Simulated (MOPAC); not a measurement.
Job for MOPAC: PM3 on H2O (SMILES O).

```
PM3 1SCF PRECISE CHARGE=0 THREADS=1
H2O

O      0.26205478 1    -0.12402169 1     0.40074233 1
H     -0.65296147 1     0.03343400 1     0.14498794 1
H      0.70210854 1     0.72734177 1     0.30543592 1
```

Output:

```
*******************************************************************************
 **                                                                           **
 **                              MOPAC v23.2.5                                **
 **                                                                           **
 *******************************************************************************
 ** MOPAC's Digital Object Identifier: https://doi.org/10.5281/zenodo.6511958 **
 **                                                                           **
 ** Please cite the open-source release paper for use of this MOPAC version:  **
 ** J. E. Moussa and J. J. P. Stewart (2026)                                  **
 ** MOPAC: An open-source semiempirical molecular orbital program             **
 ** J. Open Source Softw., 11(119), 8025, https://doi.org/10.21105/joss.08025 **
 *******************************************************************************

                              PM3 CALCULATION RESULTS

 *******************************************************************************
 *  PM3        - The PM3 Hamiltonian to be used
 *
 *
 *
 *                 CHARGE ON SYSTEM = 0
 *
 *
 *
 *  PRECISE    - TIGHTER CRITERIA TO BE USED
 *  1SCF       - DO 1 SCF AND THEN STOP
 *  THREADS=1  - MULTI-THREADING NOT USED
 *  T=         - A TIME OF 172800.0 SECONDS REQUESTED
 *  DUMP=N     - RESTART FILE WRITTEN EVERY 7200.0 SECONDS REQUESTED
 *******************************************************************************
PM3 1SCF PRECISE CHARGE=0 THREADS=1
 H2O

   ATOM   CHEMICAL          X               Y               Z
  NUMBER   SYMBOL      (ANGSTROMS)     (ANGSTROMS)     (ANGSTROMS)

     1       O          0.26205478  *  -0.12402169  *   0.40074233  *
     2       H         -0.65296147  *   0.03343400  *   0.14498794  *
     3       H          0.70210854  *   0.72734177  *   0.30543592  *



          CARTESIAN COORDINATES

    NO.       ATOM           X           Y           Z

     1         O          0.2621     -0.1240      0.4007
     2         H         -0.6530      0.0334      0.1450
     3         H          0.7021      0.7273      0.3054

  H: (PM3): J. J. P. STEWART, J. COMP. CHEM. 10, 209 (1989).
  O: (PM3): J. J. P. STEWART, J. COMP. CHEM. 10, 209 (1989).

           Empirical Formula: H2 O  =     3 atoms



      MOLECULAR POINT GROUP   :   C2v


      RHF CALCULATION, NO. OF DOUBLY OCCUPIED LEVELS = 4


 -------------------------------------------------------------------------------
 PM3 1SCF PRECISE CHARGE=0 THREADS=1
 H2O



     1SCF WAS SPECIFIED, SO BFGS WAS NOT USED
     SCF FIELD WAS ACHIEVED


                              PM3 CALCULATION
                                                       MOPAC v23.2.5 Linux




          FINAL HEAT OF FORMATION =        -53.19862 KCAL/MOL =    -222.58303 KJ/MOL


          COSMO AREA              =         42.49 SQUARE ANGSTROMS
          COSMO VOLUME            =         25.24 CUBIC ANGSTROMS

          IONIZATION POTENTIAL    =         12.323746 EV
          HOMO LUMO ENERGIES (EV) =        -12.324  4.011
          NO. OF FILLED LEVELS    =          4
          MOLECULAR WEIGHT        =         18.0152         POINT GROUP:  C2v

          MOLECULAR DIMENSIONS (Angstroms)

            Atom       Atom       Distance
            H     3    H     2     1.53084
            H     2    O     1     0.58450
            O     1    H     2     0.00000


          SCF CALCULATIONS        =          1





   ATOM   CHEMICAL          X               Y               Z
  NUMBER   SYMBOL      (ANGSTROMS)     (ANGSTROMS)     (ANGSTROMS)

     1       O          0.26205478  *  -0.12402169  *   0.40074233  *
     2       H         -0.65296147  *   0.03343400  *   0.14498794  *
     3       H          0.70210854  *   0.72734177  *   0.30543592  *

                             CARTESIAN COORDINATES

   1    O        0.262054780    -0.124021690     0.400742330
   2    H       -0.652961470     0.033434000     0.144987940
   3    H        0.702108540     0.727341770     0.305435920


           Empirical Formula: H2 O  =     3 atoms



      MOLECULAR POINT GROUP   :   C2v


                  EIGENVALUES
 -36.61702 -17.40089 -14.63296 -12.32375   4.01106   5.16018


              NET ATOMIC CHARGES AND DIPOLE CONTRIBUTIONS

  ATOM NO.   TYPE          CHARGE      No. of ELECS.   s-Pop       p-Pop
    1          O          -0.352635        6.3526     1.77308     4.57955
    2          H           0.176318        0.8237     0.82368
    3          H           0.176317        0.8237     0.82368
 DIPOLE           X         Y         Z       TOTAL
 POINT-CHG.    -0.402     0.854    -0.297     0.990
 HYBRID        -0.313     0.665    -0.231     0.770
 SUM           -0.715     1.519    -0.529     1.760


          ATOMIC ORBITAL ELECTRON POPULATIONS

     Atom    s        px        py        pz
    1  O   1.77308   1.26155   1.38157   1.93643
    2  H   0.82368
    3  H   0.82368

 **********************
 *                    *
 * JOB ENDED NORMALLY *
 *                    *
 **********************




 == MOPAC DONE ==
```

The run finished.

Cost: about 0.020 core-seconds (a rough figure).
